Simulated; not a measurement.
# AlPNH (triplet): wave-function methods side by side at a displaced geometry (v1), cc-pVDZ, part 2 of 2

Gaussian basis; cc-pVDZ, core rule «outside noble gas», up to 11 orbitals frozen. Earlier steps stand in the parts before.

**7. CCSDT(Q) on ROHF**

The input, in.yaml:

```yaml
crystal:
  periodic: [false, false, false]
  atoms:
    - {symbol: N, position_ang: [0.002337, -0.001845, 1.152559]}
    - {symbol: Al, position_ang: [0.001504, -0.017987, -0.488601]}
    - {symbol: P, position_ang: [0.049468, 0.041323, -2.791260]}
    - {symbol: H, position_ang: [-0.053309, -0.021491, 2.127302]}
basis:
  gaussian: {orbitals: cc-pVDZ}
magnetization: {spin_polarized: false, initial_magnetization: 2}
correlation: {method: ccsdt_q, electrons: outside_noble_gas}
```

Run with:

```console
dft run in.yaml --threads 1 --pin off --events-out ev --progress --plain --max-ram 2393MiB
```

Log:

```text
Functional definition: HF
  name "HF"
  cite "Fock, Z. Phys. 61, 126 (1930) doi:10.1007/BF01340294"
  parent pbe
  exchange = exact_x
  correlation = 0
1001 factors; integrals over basis functions are off by at most 1.8e-7 eV
mean field evaluation 1: about -17343.2623 eV, gradient 4.9e1 eV
mean field evaluation 2: about -17343.2647 eV, gradient 4.9e1 eV
mean field evaluation 4: about -17347.4904 eV, gradient 2.5e1 eV
mean field evaluation 8: about -17350.3735 eV, gradient 3.9e-1 eV
mean field evaluation 16: about -17343.2623 eV, gradient 4.9e1 eV
mean field evaluation 32: about -17349.8501 eV, gradient 7.3e-1 eV
mean field evaluation 64: about -17349.7682 eV, gradient 5.5e-1 eV
mean field evaluation 96: about -17349.9329 eV, gradient 3.4e-2 eV
mean field evaluation 128: about -17346.6329 eV, gradient 1.7e0 eV
mean field evaluation 160: about -17349.9326 eV, gradient 1.6e-2 eV
mean field evaluation 192: about -17349.7694 eV, gradient 7.3e-2 eV
mean field evaluation 224: about -17348.2820 eV, gradient 4.6e0 eV
mean field evaluation 256: about -17346.8552 eV, gradient 3.1e0 eV
mean field evaluation 288: about -17345.4456 eV, gradient 1.9e1 eV
mean field evaluation 320: about -17345.2416 eV, gradient 1.6e0 eV
mean field evaluation 352: about -17348.0610 eV, gradient 6.7e-2 eV
mean field evaluation 384: about -17345.2538 eV, gradient 2.0e0 eV
mean field evaluation 416: about -17345.5320 eV, gradient 1.9e-1 eV
mean field evaluation 448: about -17345.1973 eV, gradient 1.5e0 eV
mean field evaluation 480: about -17349.6452 eV, gradient 2.8e0 eV
mean field evaluation 512: about -17349.9306 eV, gradient 2.3e-1 eV
mean field evaluation 544: about -17349.9327 eV, gradient 7.4e-2 eV
mean field evaluation 576: about -17349.9313 eV, gradient 1.2e-3 eV
mean field evaluation 608: about -17349.9326 eV, gradient 7.4e-2 eV
mean field evaluation 640: about -17346.2195 eV, gradient 1.1e1 eV
mean field evaluation 672: about -17345.6981 eV, gradient 2.0e0 eV
mean field evaluation 704: about -17345.5391 eV, gradient 5.2e-3 eV
mean field evaluation 736: about -17344.8164 eV, gradient 9.8e0 eV
mean field evaluation 768: about -17348.0589 eV, gradient 3.9e-1 eV
mean field evaluation 800: about -17348.0607 eV, gradient 7.8e-4 eV
mean field evaluation 832: about -17342.6261 eV, gradient 7.4e-3 eV
mean field evaluation 864: about -17349.5086 eV, gradient 1.1e-3 eV
mean field -17350.37425701 eV, -637.6144934389 hartree, gradient 1.6e-6 eV, S^2 2.000000; 15 other end points of the search recorded, 0 dependent functions left out
mean field evaluation 896: about -17343.6068 eV, gradient 3.5e1 eV
mean field evaluation 928: about -17350.5598 eV, gradient 2.6e-2 eV
mean field evaluation 960: about -17350.5563 eV, gradient 5.0e-2 eV
mean field evaluation 992: about -17349.9506 eV, gradient 3.9e-1 eV
mean field evaluation 1024: about -17348.8158 eV, gradient 6.4e0 eV
mean field evaluation 1056: about -17350.5571 eV, gradient 5.2e-2 eV
determinant -17350.37425701 eV, -637.6144934389 hartree, with singles and doubles -17359.58902143 eV, -637.9531297855 hartree
determinant -17349.93300513 eV, -637.5982777315 hartree, with singles and doubles -17358.88613023 eV, -637.9272990104 hartree
determinant -17349.77153774 eV, -637.5923439145 hartree, with singles and doubles -17358.28863579 eV, -637.9053414945 hartree
determinant -17349.76908858 eV, -637.5922539096 hartree, with singles and doubles -17358.28647730 eV, -637.9052621717 hartree
determinant -17349.50860968 eV, -637.5826814866 hartree, with singles and doubles -17359.39401984 eV, -637.9459636094 hartree
determinant -17348.06102247 eV, -637.5294836378 hartree, with singles and doubles -17357.25750744 eV, -637.8674482267 hartree
determinant -17348.06098934 eV, -637.5294824200 hartree, with singles and doubles -17357.25729254 eV, -637.8674403293 hartree
determinant -17348.06074806 eV, -637.5294735533 hartree, with singles and doubles -17357.25788839 eV, -637.8674622264 hartree
determinant -17350.37425701 eV, -637.6144934389 hartree, with singles and doubles -17359.60221922 eV, -637.9536147952 hartree
determinant -17349.50860968 eV, -637.5826814866 hartree, with singles and doubles -17359.53160680 eV, -637.9510198366 hartree
11 core orbitals not correlated: weight in the atoms' cores, before any rotation towards them, 1.000 or more for the frozen orbitals, at most 0.000 for the correlated occupied ones
reference -17350.37425701 eV, -637.6144934389 hartree; 8, 6 occupied and 36, 38 virtual orbitals, 1001 factors
second order -8.47768168 eV of doubles, -0.08412080 eV of singles
cycle   1  -8.70146725 eV  change   -1.4e-1 eV  update   1.6e-1
cycle   2  -9.17630628 eV  change   -4.7e-1 eV  update   1.2e-1
cycle   3  -9.56667195 eV  change   -3.9e-1 eV  update   5.5e-2
cycle   4  -9.68213897 eV  change   -1.2e-1 eV  update   3.2e-2
cycle   5  -9.66389478 eV  change    1.8e-2 eV  update   2.7e-2
cycle   6  -9.66878636 eV  change   -4.9e-3 eV  update   1.8e-2
cycle   7  -9.68969271 eV  change   -2.1e-2 eV  update   1.3e-2
cycle   8  -9.70619147 eV  change   -1.6e-2 eV  update   1.1e-2
cycle   9  -9.70865302 eV  change   -2.5e-3 eV  update   4.7e-3
cycle  10  -9.71578867 eV  change   -7.1e-3 eV  update   3.1e-3
cycle  11  -9.71076441 eV  change    5.0e-3 eV  update   1.7e-3
cycle  12  -9.71180100 eV  change   -1.0e-3 eV  update   1.1e-3
cycle  13  -9.71195085 eV  change   -1.5e-4 eV  update   7.2e-4
cycle  14  -9.71125282 eV  change    7.0e-4 eV  update   3.9e-4
cycle  15  -9.71157135 eV  change   -3.2e-4 eV  update   2.2e-4
cycle  16  -9.71162832 eV  change   -5.7e-5 eV  update   1.8e-4
cycle  17  -9.71158931 eV  change    3.9e-5 eV  update   1.1e-4
cycle  18  -9.71164953 eV  change   -6.0e-5 eV  update   5.7e-5
cycle  19  -9.71166751 eV  change   -1.8e-5 eV  update   4.6e-5
cycle  20  -9.71167117 eV  change   -3.7e-6 eV  update   2.4e-5
cycle  21  -9.71167107 eV  change    1.0e-7 eV  update   1.2e-5
cycle  22  -9.71167495 eV  change   -3.9e-6 eV  update   7.4e-6
cycle  23  -9.71167380 eV  change    1.2e-6 eV  update   5.4e-6
cycle  24  -9.71167082 eV  change    3.0e-6 eV  update   3.8e-6
cycle  25  -9.71167108 eV  change   -2.6e-7 eV  update   1.8e-6
cycle  26  -9.71167069 eV  change    3.9e-7 eV  update   1.1e-6
perturbative correction -0.04348515 eV, -0.0015980497 hartree
Total energy: -17360.12941284 eV, -637.9729888035 hartree
```

Run time: 3.4 min. Hardware: 1 thread of Arm Neoverse V2, shared host; peak memory 0.99 GiB.

From the report: correlation -9.7552 eV; T1 0.057; largest double amplitude 0.08.

**8. CCSDT(Q) on UHF**

Edit in.yaml of step 7 so:

```diff
@@ -9,3 +9,3 @@
   gaussian: {orbitals: cc-pVDZ}
-magnetization: {spin_polarized: false, initial_magnetization: 2}
+magnetization: {spin_polarized: true, initial_magnetization: 2}
 correlation: {method: ccsdt_q, electrons: outside_noble_gas}
```

Same command.

Log:

```text
Functional definition: HF
  name "HF"
  cite "Fock, Z. Phys. 61, 126 (1930) doi:10.1007/BF01340294"
  parent pbe
  exchange = exact_x
  correlation = 0
1001 factors; integrals over basis functions are off by at most 1.8e-7 eV
mean field evaluation 1: about -17343.6068 eV, gradient 3.5e1 eV
mean field evaluation 2: about -17343.6093 eV, gradient 3.5e1 eV
mean field evaluation 4: about -17350.1915 eV, gradient 5.2e0 eV
mean field evaluation 8: about -17350.5495 eV, gradient 2.6e-1 eV
mean field evaluation 16: about -17350.5633 eV, gradient 1.7e-6 eV
mean field evaluation 32: about -17350.5633 eV, gradient 1.0e-2 eV
mean field evaluation 64: about -17350.5631 eV, gradient 4.9e-2 eV
mean field evaluation 96: about -17350.5070 eV, gradient 1.5e0 eV
mean field evaluation 128: about -17350.5508 eV, gradient 3.5e-1 eV
mean field evaluation 160: about -17350.5479 eV, gradient 2.6e-1 eV
mean field evaluation 192: about -17346.7818 eV, gradient 1.8e0 eV
mean field evaluation 224: about -17350.4220 eV, gradient 2.4e0 eV
mean field evaluation 256: about -17349.9217 eV, gradient 5.1e-1 eV
mean field evaluation 288: about -17349.9547 eV, gradient 2.6e-2 eV
mean field evaluation 320: about -17350.0698 eV, gradient 1.7e0 eV
mean field evaluation 352: about -17350.2951 eV, gradient 6.2e-1 eV
mean field evaluation 384: about -17350.1218 eV, gradient 8.6e-1 eV
mean field evaluation 416: about -17350.5601 eV, gradient 3.3e-2 eV
mean field evaluation 448: about -17348.6664 eV, gradient 4.1e-3 eV
mean field evaluation 480: about -17348.6349 eV, gradient 8.2e-3 eV
mean field evaluation 512: about -17348.2372 eV, gradient 2.0e-1 eV
mean field evaluation 544: about -17348.1914 eV, gradient 6.4e-1 eV
mean field evaluation 576: about -17346.3731 eV, gradient 6.9e0 eV
mean field evaluation 608: about -17346.8362 eV, gradient 1.0e1 eV
mean field evaluation 640: about -17348.1836 eV, gradient 1.9e-4 eV
mean field evaluation 672: about -17348.6665 eV, gradient 2.5e-4 eV
mean field -17350.56334173 eV, -637.6214421745 hartree, gradient 1.7e-6 eV, S^2 2.158865; 21 other end points of the search recorded, 0 dependent functions left out
determinant -17350.56334173 eV, -637.6214421745 hartree, with singles and doubles -17359.60381961 eV, -637.9536736086 hartree
determinant -17349.95676503 eV, -637.5991508919 hartree, with singles and doubles -17358.29291454 eV, -637.9054987360 hartree
determinant -17348.66654230 eV, -637.5517360812 hartree, with singles and doubles -17356.67293063 eV, -637.8459654250 hartree
determinant -17348.63456928 eV, -637.5505610943 hartree, with singles and doubles -17356.66677037 eV, -637.8457390399 hartree
determinant -17348.23743936 eV, -637.5359668387 hartree, with singles and doubles -17356.18500299 eV, -637.8280344152 hartree
determinant -17348.23047569 eV, -637.5357109285 hartree, with singles and doubles -17356.16221465 eV, -637.8271969593 hartree
determinant -17348.22168106 eV, -637.5353877321 hartree, with singles and doubles -17356.18342855 eV, -637.8279765555 hartree
determinant -17348.18362359 eV, -637.5339891456 hartree, with singles and doubles -17356.19246070 eV, -637.8283084810 hartree
determinant -17348.15493393 eV, -637.5329348201 hartree, with singles and doubles -17356.12234162 eV, -637.8257316523 hartree
11 core orbitals not correlated: weight in the atoms' cores, before any rotation towards them, 1.000 or more for the frozen orbitals, at most 0.000 for the correlated occupied ones
reference -17350.56334173 eV, -637.6214421745 hartree; 8, 6 occupied and 36, 38 virtual orbitals, 1001 factors
second order -8.24024056 eV of doubles, -0.00000000 eV of singles
cycle   1  -8.48157203 eV  change   -2.4e-1 eV  update   1.5e-1
cycle   2  -8.94836376 eV  change   -4.7e-1 eV  update   1.0e-1
cycle   3  -9.40631977 eV  change   -4.6e-1 eV  update   5.4e-2
cycle   4  -9.50271861 eV  change   -9.6e-2 eV  update   2.9e-2
cycle   5  -9.49185542 eV  change    1.1e-2 eV  update   2.1e-2
cycle   6  -9.50307257 eV  change   -1.1e-2 eV  update   1.4e-2
cycle   7  -9.51368073 eV  change   -1.1e-2 eV  update   6.6e-3
cycle   8  -9.51837359 eV  change   -4.7e-3 eV  update   4.9e-3
cycle   9  -9.51922507 eV  change   -8.5e-4 eV  update   3.1e-3
cycle  10  -9.52229423 eV  change   -3.1e-3 eV  update   2.4e-3
cycle  11  -9.51907876 eV  change    3.2e-3 eV  update   1.6e-3
cycle  12  -9.52017773 eV  change   -1.1e-3 eV  update   9.1e-4
cycle  13  -9.51996447 eV  change    2.1e-4 eV  update   7.2e-4
cycle  14  -9.52031841 eV  change   -3.5e-4 eV  update   3.1e-4
cycle  15  -9.52051106 eV  change   -1.9e-4 eV  update   2.0e-4
cycle  16  -9.52044045 eV  change    7.1e-5 eV  update   1.2e-4
cycle  17  -9.52028872 eV  change    1.5e-4 eV  update   7.2e-5
cycle  18  -9.52024508 eV  change    4.4e-5 eV  update   4.5e-5
cycle  19  -9.52020884 eV  change    3.6e-5 eV  update   3.3e-5
cycle  20  -9.52021128 eV  change   -2.4e-6 eV  update   1.5e-5
cycle  21  -9.52021808 eV  change   -6.8e-6 eV  update   9.6e-6
cycle  22  -9.52022690 eV  change   -8.8e-6 eV  update   6.5e-6
cycle  23  -9.52022755 eV  change   -6.5e-7 eV  update   5.0e-6
cycle  24  -9.52022780 eV  change   -2.5e-7 eV  update   2.7e-6
cycle  25  -9.52022723 eV  change    5.7e-7 eV  update   1.6e-6
perturbative correction -0.07110273 eV, -0.0026129771 hartree
Total energy: -17360.15467169 eV, -637.9739170493 hartree
```

It took 3 min on 1 thread of Arm Neoverse V2, shared host; peak memory 0.78 GiB.

From the report: ⟨S²⟩ of the determinant 2.159 (pure triplet: 2.00); correlation -9.5913 eV; T1 0.047; largest double amplitude 0.08.

**9. All levels against the top one**

No level here is safe as a reference; RCCSDT(Q) serves as a yardstick only. Rows without a time come out of other runs: HF, MP2 and CCSD of CCSD(T), CCSDT of CCSDT(Q).

Differences are taken before rounding.

```csv
method,energy from the lowest RHF (kJ/mol),from RCCSDT(Q) (kJ/mol),time
RHF,0.0,+941.2,
UHF,-18.2,+923.0,
RMP2,-826.1,+115.2,
UMP2,-813.3,+127.9,
CISD,-788.2,+153.0,11 s
RCCSD,-890.4,+50.9,
UCCSD,-891.0,+50.2,
RCCSD(T),-931.8,+9.4,26 s
UCCSD(T),-930.5,+10.8,23 s
BCCD(T),-931.3,+9.9,27 s
RCCSDT,-937.0,+4.2,
UCCSDT,-936.8,+4.4,
RCCSDT(Q),-941.2,0,3.4 min
UCCSDT(Q),-943.7,-2.4,3 min
```

Among the levels timed on like hardware and quicker than the yardstick, those that no quicker one beats, quickest first: CISD (11 s, +153.0 kJ/mol); UCCSD(T) (23 s, +10.8 kJ/mol); RCCSD(T) (26 s, +9.4 kJ/mol); UCCSDT(Q) (3 min, -2.4 kJ/mol).

**10. Outcome**

The summary covers parts 1 to 2.

```
                      quantity          value
RCCSDT(Q) below the RHF energy     -9.7553 eV
           RMP2 from RCCSDT(Q)  +115.2 kJ/mol
           UMP2 from RCCSDT(Q)  +127.9 kJ/mol
          RCCSD from RCCSDT(Q)   +50.9 kJ/mol
       RCCSD(T) from RCCSDT(Q)    +9.4 kJ/mol
       UCCSD(T) from RCCSDT(Q)   +10.8 kJ/mol
      UCCSDT(Q) from RCCSDT(Q)    -2.4 kJ/mol
                 T1 diagnostic          0.045
```

In words: RCCSD(T) lands +9.4 kJ/mol from the yardstick (1.0 % of the correlation energy). Warnings: spin contamination; large T1 diagnostic.
